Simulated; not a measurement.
# The sulfur atom (triplet): density functionals in aug-cc-pVTZ, part 2 of 2

Gaussian basis; aug-cc-pVTZ, all electrons in the functionals, frozen cores in the correlation of double hybrids and RPA. Earlier steps stand in the parts before.

## (11) r2SCAN0 (unrestricted)

Input file in.yaml:

```yaml
crystal:
  periodic: [false, false, false]
  atoms:
    - {symbol: S, position_ang: [0.000000, 0.000000, 0.000000]}
basis:
  gaussian: {orbitals: aug-cc-pVTZ}
magnetization: {spin_polarized: true, initial_magnetization: 2}
hamiltonian: {xc: {name: r2SCAN0}}
```

Started as:

```bash
$ dft run in.yaml --threads 1 --pin off --events-out ev --progress --plain --max-ram 2393MiB
```

Log (excerpt; [...] marks lines left out):

```text
Functional definition: r2SCAN0
  name "r2SCAN0"
  cite "Bursch, Neugebauer, Ehlert & Grimme, J. Chem. Phys. 156, 134105 (2022) doi:10.1063/5.0086040"
  cite "Furness, Kaplan, Ning, Perdew & Sun, J. Phys. Chem. Lett. 11, 8208 (2020) doi:10.1021/acs.jpclett.0c02405"
  cite "Furness, Kaplan, Ning, Perdew & Sun, J. Phys. Chem. Lett. 11, 9248 (2020) doi:10.1021/acs.jpclett.0c03077"
  parent r2scan
[...]
360 factors; their error is unknown
[...]
mean field -10832.59094862 eV, -398.0903747681 hartree, gradient 1.2e-5 eV, S^2 2.008038; 0 other end points of the search recorded, 0 dependent functions left out
reference -10832.59095908 eV, -398.0903751522 hartree; 9, 7 occupied and 41, 43 virtual orbitals, 360 factors
Total energy: -10832.59095908 eV, -398.0903751522 hartree
```

Wall time 1.1 s (1 thread of Arm Neoverse V1, shared host).

From the report: ⟨S²⟩ of the determinant 2.008 (pure triplet: 2.00).

## (12) BHLYP (unrestricted)

in.yaml, as its differences from that of step 11:

```diff
@@ -7,2 +7,2 @@
 magnetization: {spin_polarized: true, initial_magnetization: 2}
-hamiltonian: {xc: {name: r2SCAN0}}
+hamiltonian: {xc: {name: BHLYP}}
```

The command is unchanged.

Log:

```text
Functional definition: BHLYP
  name "BHLYP"
  cite "Becke, J. Chem. Phys. 98, 1372 (1993) doi:10.1063/1.464304"
  cite "Becke, Phys. Rev. A 38, 3098 (1988) doi:10.1103/PhysRevA.38.3098"
  cite "Lee, Yang & Parr, Phys. Rev. B 37, 785 (1988) doi:10.1103/PhysRevB.37.785"
  parameter a = 0.5
  exchange = (1 - a)*b88_x + a*exact_x
  correlation = lyp_c
382 factors; their error is unknown
mean field evaluation 1: about -10833.4087 eV, gradient 4.0e0 eV
mean field evaluation 2: about -10833.5137 eV, gradient 9.9e-1 eV
mean field evaluation 4: about -10833.5240 eV, gradient 7.4e-2 eV
mean field evaluation 8: about -10833.6272 eV, gradient 2.7e-3 eV
mean field -10833.62718010 eV, -398.1284555725 hartree, gradient 4.0e-5 eV, S^2 2.005501; 0 other end points of the search recorded, 0 dependent functions left out
reference -10833.62729557 eV, -398.1284598158 hartree; 9, 7 occupied and 41, 43 virtual orbitals, 382 factors
Total energy: -10833.62729557 eV, -398.1284598158 hartree
```

Wall time 0.48 s (1 thread of Arm Neoverse V1, shared host).

From the report: ⟨S²⟩ of the determinant 2.006 (pure triplet: 2.00).

## (13) CAM-B3LYP (unrestricted)

in.yaml, as its differences from that of step 12:

```diff
@@ -7,2 +7,2 @@
 magnetization: {spin_polarized: true, initial_magnetization: 2}
-hamiltonian: {xc: {name: BHLYP}}
+hamiltonian: {xc: {name: CAM-B3LYP}}
```

Same command.

Log (excerpt; [...] marks lines left out):

```text
Functional definition: CAM-B3LYP
  name "CAM-B3LYP"
  cite "Yanai, Tew & Handy, Chem. Phys. Lett. 393, 51 (2004) doi:10.1016/j.cplett.2004.06.011"
  cite "Iikura, Tsuneda, Yanai & Hirao, J. Chem. Phys. 115, 3540 (2001) doi:10.1063/1.1383587"
  cite "Becke, Phys. Rev. A 38, 3098 (1988) doi:10.1103/PhysRevA.38.3098"
  cite "Lee, Yang & Parr, Phys. Rev. B 37, 785 (1988) doi:10.1103/PhysRevB.37.785"
  cite "Vosko, Wilk & Nusair, Can. J. Phys. 58, 1200 (1980) doi:10.1139/p80-159"
[...]
  # Exact exchange under (alpha + beta erf(omega r))/r, Becke's under what is left of 1/r.
[...]
346 factors; their error is unknown
94 factors; integrals over basis functions are off by at most 1.2e-4 eV
[...]
mean field -10833.77013298 eV, -398.1337089937 hartree, gradient 3.7e-5 eV, S^2 2.004126; 0 other end points of the search recorded, 0 dependent functions left out
reference -10833.77021832 eV, -398.1337121302 hartree; 9, 7 occupied and 41, 43 virtual orbitals, 346 factors
Total energy: -10833.77021832 eV, -398.1337121302 hartree
```

Wall time 0.63 s (1 thread of Arm Neoverse V1, shared host).

From the report: ⟨S²⟩ of the determinant 2.004 (pure triplet: 2.00).

## (14) wB97X-V (unrestricted)

in.yaml, as its differences from that of step 13:

```diff
@@ -7,2 +7,2 @@
 magnetization: {spin_polarized: true, initial_magnetization: 2}
-hamiltonian: {xc: {name: CAM-B3LYP}}
+hamiltonian: {xc: {name: wB97X-V}}
```

The command is unchanged.

Log (excerpt; [...] marks lines left out):

```text
Functional definition: wB97X-V
  name "wB97X-V"
  cite "Mardirossian & Head-Gordon, Phys. Chem. Chem. Phys. 16, 9904 (2014) doi:10.1039/C3CP54374A"
  cite "Becke, J. Chem. Phys. 107, 8554 (1997) doi:10.1063/1.475007"
  cite "Vydrov & Van Voorhis, J. Chem. Phys. 133, 244103 (2010) doi:10.1063/1.3521275"
[...]
      + integral(e_c_pw_opposite_spin*poly(b97_u_opposite, cos0, cos1)) + vv10(b, c)
346 factors; their error is unknown
71 factors; integrals over basis functions are off by at most 1.7e-4 eV
[...]
mean field -10831.63225703 eV, -398.0551435020 hartree, gradient 4.3e-5 eV, S^2 2.003805; 0 other end points of the search recorded, 0 dependent functions left out
reference -10831.63225618 eV, -398.0551434706 hartree; 9, 7 occupied and 41, 43 virtual orbitals, 346 factors
Total energy: -10831.63225618 eV, -398.0551434706 hartree
```

Run time: 1.5 s. Hardware: 1 thread of Arm Neoverse V1, shared host.

From the report: ⟨S²⟩ of the determinant 2.004 (pure triplet: 2.00).

## (15) wB97M-V (unrestricted)

in.yaml, as its differences from that of step 14:

```diff
@@ -7,2 +7,3 @@
 magnetization: {spin_polarized: true, initial_magnetization: 2}
-hamiltonian: {xc: {name: wB97X-V}}
+hamiltonian: {xc: {name: wB97M-V}}
+output: {orbitals: {seedname: orbitals}}
```

Launched as before.

Log (excerpt; [...] marks lines left out):

```text
Functional definition: wB97M-V
  name "wB97M-V"
  cite "Mardirossian & Head-Gordon, J. Chem. Phys. 144, 214110 (2016) doi:10.1063/1.4952647"
  cite "Becke, J. Chem. Phys. 107, 8554 (1997) doi:10.1063/1.475007"
  cite "Vydrov & Van Voorhis, J. Chem. Phys. 133, 244103 (2010) doi:10.1063/1.3521275"
  # Of w^i u^j: cxij and so on, Table III.
[...]
  gx(w, u) = 1 - cx + cx01*u + cx10*w
  gss(w, u) = css00 + css04*u^4 + css10*w + css20*w^2 + css43*w^4*u^3
  gos(w, u) = cos00 + cos10*w + (cos20 + cos21*u)*w^2 + (cos60 + cos61*u)*w^6
[...]
      + integral(e_c_pw_mod_opposite_spin*gos(b97_w_opposite, b97_u_opposite)) + vv10(b, c)
337 factors; their error is unknown
71 factors; integrals over basis functions are off by at most 1.7e-4 eV
[...]
mean field -10832.81437743 eV, -398.0985856252 hartree, gradient 2.4e-5 eV, S^2 2.003001; 0 other end points of the search recorded, 0 dependent functions left out
reference -10832.81442320 eV, -398.0985873071 hartree; 9, 7 occupied and 41, 43 virtual orbitals, 337 factors
Total energy: -10832.81442320 eV, -398.0985873071 hartree
```

Run time: 1.4 s. Hardware: 1 thread of Arm Neoverse V1, shared host.

From the report: ⟨S²⟩ of the determinant 2.003 (pure triplet: 2.00).

## (16) HSE06 (unrestricted)

in.yaml, as its differences from that of step 15:

```diff
@@ -7,3 +7,2 @@
 magnetization: {spin_polarized: true, initial_magnetization: 2}
-hamiltonian: {xc: {name: wB97M-V}}
-output: {orbitals: {seedname: orbitals}}
+hamiltonian: {xc: {name: HSE06}}
```

Launched as before.

Log (excerpt; [...] marks lines left out):

```text
Functional definition: HSE06
  name "HSE06"
  cite "Heyd, Scuseria & Ernzerhof, J. Chem. Phys. 118, 8207 (2003) doi:10.1063/1.1564060"
  cite "Krukau, Vydrov, Izmaylov & Scuseria, J. Chem. Phys. 125, 224106 (2006) doi:10.1063/1.2404663"
  cite "Heyd & Scuseria, J. Chem. Phys. 120, 7274 (2004) doi:10.1063/1.1668634"
  cite "Ernzerhof & Perdew, J. Chem. Phys. 109, 3313 (1998) doi:10.1063/1.476928"
  cite "Perdew, Burke & Ernzerhof, Phys. Rev. Lett. 77, 3865 (1996) doi:10.1103/PhysRevLett.77.3865"
  parent pbe
[...]
  # The whole range is PBE's own exchange, as in plane waves. The composition of these papers is wPBEh.
[...]
360 factors; their error is unknown
22 factors; integrals over basis functions are off by at most 3.2e-4 eV
[...]
mean field -10829.40447081 eV, -397.9732738681 hartree, gradient 7.0e-6 eV, S^2 2.005329; 0 other end points of the search recorded, 0 dependent functions left out
reference -10829.40450839 eV, -397.9732752492 hartree; 9, 7 occupied and 41, 43 virtual orbitals, 360 factors
Total energy: -10829.40450839 eV, -397.9732752492 hartree
```

Wall time 0.6 s (1 thread of Arm Neoverse V1, shared host).

From the report: ⟨S²⟩ of the determinant 2.005 (pure triplet: 2.00).

## (17) B2PLYP (unrestricted)

in.yaml, as its differences from that of step 16:

```diff
@@ -7,2 +7,3 @@
 magnetization: {spin_polarized: true, initial_magnetization: 2}
-hamiltonian: {xc: {name: HSE06}}
+hamiltonian: {xc: {name: B2PLYP}}
+correlation: {electrons: outside_noble_gas}
```

Launched as before.

Log (excerpt; [...] marks lines left out):

```text
Functional definition: B2PLYP
  name "B2PLYP"
  cite "Grimme, J. Chem. Phys. 124, 034108 (2006) doi:10.1063/1.2148954"
  cite "Becke, Phys. Rev. A 38, 3098 (1988) doi:10.1103/PhysRevA.38.3098"
  cite "Lee, Yang & Parr, Phys. Rev. B 37, 785 (1988) doi:10.1103/PhysRevB.37.785"
[...]
280 factors; integrals over basis functions are off by at most 9.8e-5 eV
[...]
mean field -10829.01654679 eV, -397.9590179235 hartree, gradient 3.4e-6 eV, S^2 2.006576; 0 other end points of the search recorded, 0 dependent functions left out
5 core orbitals not correlated: weight in the atoms' cores, before any rotation towards them, 1.000 or more for the frozen orbitals, at most 0.000 for the correlated occupied ones
reference -10829.01665523 eV, -397.9590219087 hartree; 4, 2 occupied and 41, 43 virtual orbitals, 280 factors
second order -3.98944415 eV of doubles, -0.00000000 eV of singles
Total energy: -10830.09380516 eV, -397.9986064382 hartree
```

It took 0.63 s on 1 thread of Arm Neoverse V1, shared host.

From the report: ⟨S²⟩ of the determinant 2.007 (pure triplet: 2.00).

## (18) PBE-QIDH (unrestricted)

in.yaml, as its differences from that of step 17:

```diff
@@ -7,3 +7,3 @@
 magnetization: {spin_polarized: true, initial_magnetization: 2}
-hamiltonian: {xc: {name: B2PLYP}}
+hamiltonian: {xc: {name: PBE-QIDH}}
 correlation: {electrons: outside_noble_gas}
```

Launched as before.

Log (excerpt; [...] marks lines left out):

```text
Functional definition: PBE-QIDH
  name "PBE-QIDH"
  cite "Brémond, Sancho-García, Pérez-Jiménez & Adamo, J. Chem. Phys. 141, 031101 (2014) doi:10.1063/1.4890314"
  cite "Perdew, Burke & Ernzerhof, Phys. Rev. Lett. 77, 3865 (1996) doi:10.1103/PhysRevLett.77.3865"
[...]
280 factors; integrals over basis functions are off by at most 9.8e-5 eV
[...]
mean field -10826.10679966 eV, -397.8520866886 hartree, gradient 8.8e-6 eV, S^2 2.008675; 0 other end points of the search recorded, 0 dependent functions left out
5 core orbitals not correlated: weight in the atoms' cores, before any rotation towards them, 1.000 or more for the frozen orbitals, at most 0.000 for the correlated occupied ones
reference -10826.10680982 eV, -397.8520870620 hartree; 4, 2 occupied and 41, 43 virtual orbitals, 280 factors
second order -3.67529262 eV of doubles, -0.00000000 eV of singles
Total energy: -10827.33190736 eV, -397.8971085662 hartree
```

It took 0.6 s on 1 thread of Arm Neoverse V1, shared host.

From the report: ⟨S²⟩ of the determinant 2.009 (pure triplet: 2.00).

## (19) RPA-PBE

Input file in.yaml:

```yaml
crystal:
  periodic: [false, false, false]
  atoms:
    - {symbol: S, position_ang: [0.000000, 0.000000, 0.000000]}
basis:
  gaussian: {orbitals: aug-cc-pVTZ}
magnetization: {spin_polarized: true, initial_magnetization: 2}
hamiltonian: {xc: {name: PBE}}
correlation: {method: rpa, electrons: outside_noble_gas}
```

Same command.

Log (excerpt; [...] marks lines left out):

```text
Functional definition: PBE
  name "PBE"
  cite "Perdew, Burke & Ernzerhof, Phys. Rev. Lett. 77, 3865 (1996) doi:10.1103/PhysRevLett.77.3865"
  parent pbe
[...]
280 factors; integrals over basis functions are off by at most 9.8e-5 eV
[...]
mean field -10828.63000283 eV, -397.9448126949 hartree, gradient 3.1e-6 eV, S^2 2.004186; 6 other end points of the search recorded, 0 dependent functions left out
5 core orbitals not correlated: weight in the atoms' cores, before any rotation towards them, 1.000 or more for the frozen orbitals, at most 0.000 for the correlated occupied ones
reference -10816.59633531 eV, -397.5025835704 hartree; 4, 2 occupied and 41, 43 virtual orbitals, 280 factors
Total energy: -10823.06402794 eV, -397.7402668903 hartree
```

It took 1.5 s on 1 thread of Arm Neoverse V1, shared host.

From the report: ⟨S²⟩ of the determinant 2.004 (pure triplet: 2.00).

## (20) Side by side

| functional | energy (eV) | ⟨S²⟩ | time |
| --- | --- | --- | --- |
| SPW92 | -10795.5091 | 2.002 | 0.66 s |
| PBE | -10828.6301 | 2.004 | 1.1 s |
| BLYP | -10833.4688 | 2.003 | 1.3 s |
| revPBE | -10831.4403 | 2.005 | 1.1 s |
| r2SCAN | -10832.5821 | 2.008 | 1.9 s |
| B97M-V | -10830.5016 | 2.006 | 3.3 s |
| PBE0 | -10829.6066 | 2.005 | 0.48 s |
| B3LYP | -10833.9223 | 2.004 | 0.57 s |
| r2SCANh | -10832.5848 | 2.008 | 1.3 s |
| r2SCAN0 | -10832.5910 | 2.008 | 1.1 s |
| BHLYP | -10833.6273 | 2.006 | 0.48 s |
| CAM-B3LYP | -10833.7702 | 2.004 | 0.63 s |
| wB97X-V | -10831.6323 | 2.004 | 1.5 s |
| wB97M-V | -10832.8144 | 2.003 | 1.4 s |
| HSE06 | -10829.4045 | 2.005 | 0.6 s |
| B2PLYP | -10830.0938 | 2.007 | 0.63 s |
| PBE-QIDH | -10827.3319 | 2.009 | 0.6 s |
| RPA-PBE | -10823.0640 | 2.004 | 1.5 s |

Orbital levels of the runs that wrote orbitals: PBE HOMO -6.16, LUMO -5.65 eV; PBE0 HOMO -7.42, LUMO -4.37 eV; wB97M-V HOMO -9.64, LUMO -2.39 eV.

## (21) Summary of results

The summary covers parts 1 to 2.

| quantity | value |
| --- | --- |
| spread of total energies | 38.4 eV |
| quickest, slowest | PBE0 0.48 s, B97M-V 3.3 s |

**Reading.** Total energies of different functionals can't be ranked; only differences within one functional count. These atomic energies are the zero for atomisation energies at the same level.
